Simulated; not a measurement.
Question: CsPbI₃ (cubic perovskite, Pm-3m) is relaxed with LDA (plane waves, PAW). What lattice parameters of the conventional cell result?

Answer: a = 6.132 Å.

Question: Is it a metal or does it have a gap at this level?

Answer: A gap of 0.99 eV, direct.

Measured, for comparison: a (Å) 6.289 [high temperature; as given in Mikhail O. Nestoklon, Erik Kirstein, Dmitri R. Yakovlev et al., Nano Letters (2023), arXiv:2305.10586] against 6.132. The calculation is for a static lattice.

This is a known high-temperature phase of the composition, computed here at zero pressure and temperature. Symmetry was held in the LDA relaxation; of distortions, only those at the zone centre were tested, and some modes there are weakly imaginary. Spin–orbit coupling is left out wherever it is not named.

Potentials: the later of the program's two PAW sets.
